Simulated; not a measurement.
# H₂O (singlet): one geometry, many settings at distance O1–H2 = 0.884 Å

What do other methods and options give for H₂O (singlet) at this geometry, and how long do they take?

Computed with an electronic-structure code, Gaussian basis. Level: the settings change from run to run.

28 further runs of the same task are left out: 1 for a mislabelled method, 21 that didn't finish, 6 set aside as unsound or not needed.

## 1. The geometry

The geometry derives from a PBE0/def2-TZVP stationary point (not a proven minimum). One bond is set to the value named and the two fragments are kept rigid.

3 atoms, charge 0, spin multiplicity 1.

Atoms are counted from 1 here; the program's logs count them from 0.

Bond lengths: O1–H2 0.884 Å, O1–H3 0.960 Å. Angles: H2–O1–H3 105.1°.

## 2. CASSCF(6,3)/STO-3G

File in.yaml:

```yaml
crystal:
  periodic: [false, false, false]
  atoms:
    - {symbol: O, position_ang: [0.000000, -0.062747, -0.003354]}
    - {symbol: H, position_ang: [0.000000, 0.475032, -0.704958]}
    - {symbol: H, position_ang: [0.000000, 0.520981, 0.758196]}
basis:
  gaussian: {orbitals: STO-3G}
correlation: {active_space: {window: {electrons: 6, orbitals: 3}}}
```

The run is started by

```sh
$ dft run in.yaml --threads 1 --pin off --events-out ev --progress --plain --max-ram 2393MiB
```

The program printed:

```text
Functional definition: HF
  name "HF"
  cite "Fock, Z. Phys. 61, 126 (1930) doi:10.1007/BF01340294"
  parent pbe
  exchange = exact_x
  correlation = 0
90 factors; integrals over basis functions are off by at most 1.1e-5 eV
mean field evaluation 1: about -2038.4726 eV, gradient 1.7e1 eV
mean field evaluation 2: about -2038.4927 eV, gradient 1.7e1 eV
mean field evaluation 4: about -2039.4690 eV, gradient 4.1e-1 eV
mean field evaluation 8: about -2039.4688 eV, gradient 3.0e-5 eV
mean field -2039.46876670 eV, -74.9490947747 hartree, gradient 4.7e-7 eV, S^2 0.000000; 0 other end points of the search recorded, 0 dependent functions left out
reference -2039.46876670 eV, -74.9490947747 hartree; 5, 5 occupied and 2, 2 virtual orbitals, 90 factors
state -2039.46876670 eV, -74.9490947747 hartree
Total energy: -2039.46876670 eV, -74.9490947747 hartree
```

Run time: 0.06 s. Hardware: 1 thread of Intel Xeon Platinum 8488C, shared host.

From the report: 1 determinant; active occupations 2.00, 2.00, 2.00. With so small a space the active step adds no correlation: the energy is the mean field's.

## 3. CASSCF(4,3)/6-31G

Edit in.yaml of step 2 so:

```diff
@@ -7,3 +7,4 @@
 basis:
-  gaussian: {orbitals: STO-3G}
-correlation: {active_space: {window: {electrons: 6, orbitals: 3}}}
+  gaussian: {orbitals: 6-31G}
+correlation: {active_space: {window: {electrons: 4, orbitals: 3}}}
+accuracy: high
```

Same command.

The program printed:

```text
Functional definition: HF
  name "HF"
  cite "Fock, Z. Phys. 61, 126 (1930) doi:10.1007/BF01340294"
  parent pbe
  exchange = exact_x
  correlation = 0
226 factors; integrals over basis functions are off by at most 9.7e-9 eV
mean field evaluation 1: about -2065.8530 eV, gradient 3.0e1 eV
mean field evaluation 2: about -2065.8520 eV, gradient 3.0e1 eV
mean field evaluation 4: about -2067.4685 eV, gradient 1.3e0 eV
mean field evaluation 8: about -2067.4733 eV, gradient 2.0e-3 eV
mean field -2067.47329255 eV, -75.9782421175 hartree, gradient 2.6e-8 eV, S^2 0.000000; 0 other end points of the search recorded, 0 dependent functions left out
reference -2067.47329255 eV, -75.9782421175 hartree; 5, 5 occupied and 8, 8 virtual orbitals, 226 factors
state -2068.09152840 eV, -76.0009618659 hartree
Total energy: -2068.09152840 eV, -76.0009618659 hartree
```

Wall time 0.15 s (1 thread of Intel Xeon Platinum 8488C, shared host).

From the report: 9 determinants; active occupations 2.00, 1.98, 0.02.

## 4. CCSD(T)/STO-3G

Edit in.yaml of step 3 so:

```diff
@@ -7,4 +7,6 @@
 basis:
-  gaussian: {orbitals: 6-31G}
-correlation: {active_space: {window: {electrons: 4, orbitals: 3}}}
-accuracy: high
+  gaussian: {orbitals: STO-3G}
+magnetization: {spin_polarized: true, initial_magnetization: 0}
+hamiltonian: {xc: {name: PBE0}}
+correlation: {method: ccsd_t, electrons: valence}
+output: {forces: true}
```

Launched as before.

The program printed:

```text
Functional definition: PBE0
  name "PBE0"
  cite "Adamo & Barone, J. Chem. Phys. 110, 6158 (1999) doi:10.1063/1.478522"
  cite "Perdew, Burke & Ernzerhof, Phys. Rev. Lett. 77, 3865 (1996) doi:10.1103/PhysRevLett.77.3865"
  parent pbe
  parameter a = 0.25
  parameter kappa = 0.804
  parameter beta = 0.06672455060314922
  exchange = (1 - a)*pbe_x(kappa = kappa, mu = beta*pi^2/3) + a*exact_x
  correlation = pbe_c(beta = beta)
90 factors; integrals over basis functions are off by at most 1.1e-5 eV
mean field evaluation 1: about -2046.3779 eV, gradient 1.0e1 eV
mean field evaluation 2: about -2046.3724 eV, gradient 1.0e1 eV
mean field evaluation 4: about -2047.0705 eV, gradient 7.5e-2 eV
mean field evaluation 8: about -2047.0701 eV, gradient 4.5e-4 eV
mean field -2047.07006399 eV, -75.2284372976 hartree, gradient 6.3e-7 eV, S^2 0.000000; 0 other end points of the search recorded, 0 dependent functions left out
1 core orbitals not correlated: weight in the atoms' cores, before any rotation towards them, 1.000 or more for the frozen orbitals, at most 0.000 for the correlated occupied ones
reference -2039.46076075 eV, -74.9488005614 hartree; 4, 4 occupied and 2, 2 virtual orbitals, 90 factors
second order -0.89088829 eV of doubles, -0.00384714 eV of singles
cycle   1  -1.12587031 eV  change   -2.3e-1 eV  update   3.1e-2
cycle   2  -1.22801216 eV  change   -1.0e-1 eV  update   1.1e-2
cycle   3  -1.23082920 eV  change   -2.8e-3 eV  update   1.7e-3
cycle   4  -1.23110231 eV  change   -2.7e-4 eV  update   3.6e-4
cycle   5  -1.23098347 eV  change    1.2e-4 eV  update   5.3e-5
cycle   6  -1.23099956 eV  change   -1.6e-5 eV  update   8.2e-6
cycle   7  -1.23099409 eV  change    5.5e-6 eV  update   1.4e-6
perturbative correction -0.00161959 eV, -0.0000595189 hartree
the calculation of the forces begins
mean field evaluation 16: about -2047.0742 eV, gradient 1.6e-2 eV
Total energy: -2040.69337443 eV, -74.9940982787 hartree
Atom 0 at     0.000000    -0.062747    -0.003354 Å, force     0.000000    -9.285453     5.587833 eV/Å
Atom 1 at     0.000000     0.475032    -0.704958 Å, force    -0.000000     6.820028    -7.712030 eV/Å
Atom 2 at     0.000000     0.520981     0.758196 Å, force     0.000000     2.465425     2.124196 eV/Å
Dipole moment:    -0.000000     0.348553    -0.011051 e Å
```

Wall time 0.35 s (1 thread of Intel Xeon Platinum 8488C, shared host).

From the report: ⟨S²⟩ of the determinant 0.000 (pure singlet: 0.00); correlation -1.2326 eV; T1 0.003; largest double amplitude 0.07. The orbitals are Kohn-Sham ones, so correlation energy and T1 don't compare with those on Hartree-Fock orbitals.

## 5. BCCD on RHF/aug-cc-pVDZ

File in.yaml:

```yaml
crystal:
  periodic: [false, false, false]
  atoms:
    - {symbol: O, position_ang: [0.000000, -0.062747, -0.003354]}
    - {symbol: H, position_ang: [0.000000, 0.475032, -0.704958]}
    - {symbol: H, position_ang: [0.000000, 0.520981, 0.758196]}
basis:
  gaussian: {orbitals: aug-cc-pVDZ}
magnetization: {spin_polarized: false}
correlation: {method: bccd, electrons: outside_noble_gas}
scf: {lower_state_search: light}
```

Launched as before.

The program printed:

```text
Functional definition: HF
  name "HF"
  cite "Fock, Z. Phys. 61, 126 (1930) doi:10.1007/BF01340294"
  parent pbe
  exchange = exact_x
  correlation = 0
385 factors; integrals over basis functions are off by at most 7.5e-4 eV
mean field evaluation 1: about -2067.1806 eV, gradient 3.3e1 eV
mean field evaluation 2: about -2067.1797 eV, gradient 3.3e1 eV
mean field evaluation 4: about -2069.0625 eV, gradient 1.4e0 eV
mean field evaluation 8: about -2069.0697 eV, gradient 4.9e-4 eV
mean field evaluation 16: about -2069.0697 eV, gradient 1.6e-6 eV
mean field -2069.06965569 eV, -76.0369073808 hartree, gradient 1.6e-6 eV, S^2 0.000000; 0 other end points of the search recorded, 0 dependent functions left out
1 core orbitals not correlated: weight in the atoms' cores, before any rotation towards them, 1.000 or more for the frozen orbitals, at most 0.000 for the correlated occupied ones
reference -2069.06965569 eV, -76.0369073808 hartree; 4, 4 occupied and 36, 36 virtual orbitals, 385 factors
second order -5.88333096 eV of doubles, -0.00000000 eV of singles
cycle   1  -5.96120434 eV  change   -7.8e-2 eV  update   4.9e-2
cycle   2  -6.06060112 eV  change   -9.9e-2 eV  update   1.4e-2
cycle   3  -6.09229808 eV  change   -3.2e-2 eV  update   7.1e-3
cycle   4  -6.09068035 eV  change    1.6e-3 eV  update   1.4e-3
cycle   5  -6.08987613 eV  change    8.0e-4 eV  update   4.0e-4
cycle   6  -6.08992237 eV  change   -4.6e-5 eV  update   1.0e-4
cycle   7  -6.08988651 eV  change    3.6e-5 eV  update   2.5e-5
cycle   8  -6.08987210 eV  change    1.4e-5 eV  update   7.6e-6
cycle   9  -6.08987045 eV  change    1.7e-6 eV  update   2.2e-6
Total energy: -2075.15952614 eV, -76.2607059918 hartree
```

It took 0.37 s on 1 thread of Intel Xeon Platinum 8488C, shared host.

From the report: correlation -6.0899 eV; largest double amplitude 0.03.

## 6. CCSD on RHF/cc-pVDZ

Edit in.yaml of step 5 so:

```diff
@@ -7,5 +7,6 @@
 basis:
-  gaussian: {orbitals: aug-cc-pVDZ}
+  gaussian: {orbitals: cc-pVDZ}
 magnetization: {spin_polarized: false}
-correlation: {method: bccd, electrons: outside_noble_gas}
-scf: {lower_state_search: light}
+correlation: {method: ccsd, electrons: outside_noble_gas}
+scf: {lower_state_search: full}
+output: {forces: true}
```

Same command.

The program printed:

```text
Functional definition: HF
  name "HF"
  cite "Fock, Z. Phys. 61, 126 (1930) doi:10.1007/BF01340294"
  parent pbe
  exchange = exact_x
  correlation = 0
215 factors; integrals over basis functions are off by at most 1.4e-3 eV
mean field evaluation 1: about -2067.0713 eV, gradient 3.0e1 eV
mean field evaluation 2: about -2067.0718 eV, gradient 3.0e1 eV
mean field evaluation 4: about -2068.6541 eV, gradient 1.4e0 eV
mean field evaluation 8: about -2068.6607 eV, gradient 2.8e-4 eV
mean field evaluation 16: about -2068.6607 eV, gradient 1.1e-6 eV
mean field -2068.66069293 eV, -76.0218782766 hartree, gradient 1.1e-6 eV, S^2 0.000000; 0 other end points of the search recorded, 0 dependent functions left out
1 core orbitals not correlated: weight in the atoms' cores, before any rotation towards them, 1.000 or more for the frozen orbitals, at most 0.000 for the correlated occupied ones
reference -2068.66069293 eV, -76.0218782766 hartree; 4, 4 occupied and 19, 19 virtual orbitals, 215 factors
second order -5.41631846 eV of doubles, -0.00000000 eV of singles
cycle   1  -5.56769840 eV  change   -1.5e-1 eV  update   3.1e-2
cycle   2  -5.66551368 eV  change   -9.8e-2 eV  update   9.2e-3
cycle   3  -5.67697710 eV  change   -1.1e-2 eV  update   2.6e-3
cycle   4  -5.67679875 eV  change    1.8e-4 eV  update   5.2e-4
cycle   5  -5.67699071 eV  change   -1.9e-4 eV  update   1.6e-4
cycle   6  -5.67697230 eV  change    1.8e-5 eV  update   5.3e-5
cycle   7  -5.67696319 eV  change    9.1e-6 eV  update   1.5e-5
cycle   8  -5.67696162 eV  change    1.6e-6 eV  update   2.3e-6
the calculation of the forces begins
Total energy: -2074.33765455 eV, -76.2305027682 hartree
Atom 0 at     0.000000    -0.062747    -0.003354 Å, force    -0.000000    -3.669330     4.359354 eV/Å
Atom 1 at     0.000000     0.475032    -0.704958 Å, force     0.000000     3.510379    -4.414277 eV/Å
Atom 2 at     0.000000     0.520981     0.758196 Å, force     0.000000     0.158952     0.054923 eV/Å
Dipole moment:    -0.000000     0.399941     0.009582 e Å
```

Run time: 0.18 s. Hardware: 1 thread of Intel Xeon Platinum 8488C, shared host.

From the report: correlation -5.6770 eV; T1 0.005; largest double amplitude 0.05.

## 7. CCSDT on UHF/6-31G

File in.yaml:

```yaml
crystal:
  periodic: [false, false, false]
  atoms:
    - {symbol: O, position_ang: [0.000000, -0.062747, -0.003354]}
    - {symbol: H, position_ang: [0.000000, 0.475032, -0.704958]}
    - {symbol: H, position_ang: [0.000000, 0.520981, 0.758196]}
basis:
  gaussian: {orbitals: 6-31G}
magnetization: {spin_polarized: true, initial_magnetization: 0}
correlation: {method: ccsdt, electrons: outside_noble_gas}
accuracy: high
scf: {lower_state_search: off}
```

The command is unchanged.

The program printed:

```text
Functional definition: HF
  name "HF"
  cite "Fock, Z. Phys. 61, 126 (1930) doi:10.1007/BF01340294"
  parent pbe
  exchange = exact_x
  correlation = 0
these checks for a lower state are left out or cut short: stability, starts, cluster_reference, orbital_swaps, neighbouring_geometries, increment
226 factors; integrals over basis functions are off by at most 9.7e-9 eV
mean field evaluation 1: about -2065.8530 eV, gradient 2.1e1 eV
mean field evaluation 2: about -2065.8520 eV, gradient 2.1e1 eV
mean field evaluation 4: about -2067.4685 eV, gradient 9.0e-1 eV
mean field evaluation 8: about -2067.4733 eV, gradient 1.4e-3 eV
mean field -2067.47329255 eV, -75.9782421175 hartree, gradient 1.9e-8 eV, S^2 0.000000; 0 other end points of the search recorded, 0 dependent functions left out
1 core orbitals not correlated: weight in the atoms' cores, before any rotation towards them, 1.000 or more for the frozen orbitals, at most 0.000 for the correlated occupied ones
reference -2067.47329255 eV, -75.9782421175 hartree; 4, 4 occupied and 8, 8 virtual orbitals, 226 factors
second order -3.38575616 eV of doubles, -0.00000000 eV of singles
cycle   1  -3.45995248 eV  change   -7.4e-2 eV  update   3.4e-2
cycle   2  -3.56473092 eV  change   -1.0e-1 eV  update   1.2e-2
cycle   3  -3.59185976 eV  change   -2.7e-2 eV  update   4.4e-3
cycle   4  -3.59192773 eV  change   -6.8e-5 eV  update   8.2e-4
cycle   5  -3.59164254 eV  change    2.9e-4 eV  update   2.9e-4
cycle   6  -3.59163035 eV  change    1.2e-5 eV  update   9.2e-5
cycle   7  -3.59161987 eV  change    1.0e-5 eV  update   2.9e-5
cycle   8  -3.59162170 eV  change   -1.8e-6 eV  update   7.6e-6
cycle   9  -3.59162096 eV  change    7.4e-7 eV  update   1.6e-6
cycle  10  -3.59162053 eV  change    4.3e-7 eV  update   5.0e-7
cycle  11  -3.59162050 eV  change    3.0e-8 eV  update   1.5e-7
cycle  12  -3.59162049 eV  change    4.0e-9 eV  update   3.6e-8
cycle  13  -3.59162053 eV  change   -4.2e-8 eV  update   1.3e-8
cycle  14  -3.59162051 eV  change    2.0e-8 eV  update   9.5e-9
cycle  15  -3.59162057 eV  change   -6.0e-8 eV  update   4.3e-8
cycle  16  -3.59162060 eV  change   -2.5e-8 eV  update   1.3e-8
cycle  17  -3.59162061 eV  change   -1.5e-8 eV  update   3.6e-9
cycle  18  -3.59162062 eV  change   -3.2e-9 eV  update   1.1e-9
cycle  19  -3.59162062 eV  change   -1.2e-9 eV  update  3.9e-10
cycle  20  -3.59162062 eV  change  -4.4e-10 eV  update  1.5e-10
Total energy: -2071.06491317 eV, -76.1102317407 hartree
Checks for a lower state left out: stability, starts, cluster_reference, orbital_swaps, neighbouring_geometries, increment
```

It took 0.75 s on 1 thread of Intel Xeon Platinum 8488C, shared host.

From the report: ⟨S²⟩ of the determinant 0.000 (pure singlet: 0.00); correlation -3.5916 eV; T1 0.005; largest double amplitude 0.05.

## 8. The runs in one table

Where basis and cores are those of an earlier FCI/6-31G run (-2071.0759 eV), and the state is the same kind, the miss against it is given.

```csv
level,correlated,functions,energy (eV),from FCI (meV),time
"CASSCF(6,3)/STO-3G",,7,-2039.4688,,0.06 s
"CASSCF(4,3)/6-31G",,13,-2068.0915,2984.4,0.15 s
CCSD(T)/STO-3G (on PBE0 orbitals),valence,7,-2040.6934,,0.35 s
BCCD on RHF/aug-cc-pVDZ,outside noble gas,41,-2075.1595,,0.37 s
CCSD on RHF/cc-pVDZ,outside noble gas,24,-2074.3377,,0.18 s
CCSDT on UHF/6-31G,outside noble gas,13,-2071.0649,11.0,0.75 s
```

## 9. Summary of results

```
quantity                       value
    runs                           6
quickest  CASSCF(6,3)/STO-3G, 0.06 s
 slowest  CCSDT on UHF/6-31G, 0.75 s
```

**Reading.** Total energies in different bases, with other cores or another treatment of relativity can't be set against each other. CCSDT on UHF/6-31G took 12 times as long as CASSCF(6,3)/STO-3G; the jobs differ in more than the method. Hartree-Fock, CASSCF and CASCI lack dynamic correlation by design.
